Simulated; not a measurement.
fcc Pd, elastic constant C11

Reference value: 234 GPa (measured, 0 K, extrapolated to 0 K; zero-point effects included; as tabulated in Malica and Corso (2021), arXiv:2109.00459).

Which of these levels comes closest to the reference?
(A) PBE
(B) PBEsol
(C) LDA

B, PBEsol

```
level (code)     value (GPa)  cell (Å³/atom)  difference (%)
---------------  -----------  --------------  --------------
LDA             271           14.15           +15.8
PBE             199           15.33           -15.0
PBEsol          243           14.55            +3.8
r²SCAN          213           14.93            -9.0
```

Nearest, and too close to rank with a margin of 3.3 % (twice that across the reference) picked here for doubts on the reference and the settings, and for temperature and zero-point motion: PBEsol (+3.8 %), r²SCAN (-9.0 %). Farthest off: LDA (+15.8 %), PBE (-15.0 %). Within 10 %: PBEsol, r²SCAN.

The measured value isn't corrected to a static lattice, so vibrations enter the comparison.  Each level is taken at its own relaxed cell. Cutoffs differ between the levels. The program's density-functional and Hartree–Fock values are scalar-relativistic unless marked +SOC, with PAW data made under PBE.

Differences are worked out from the printed values.
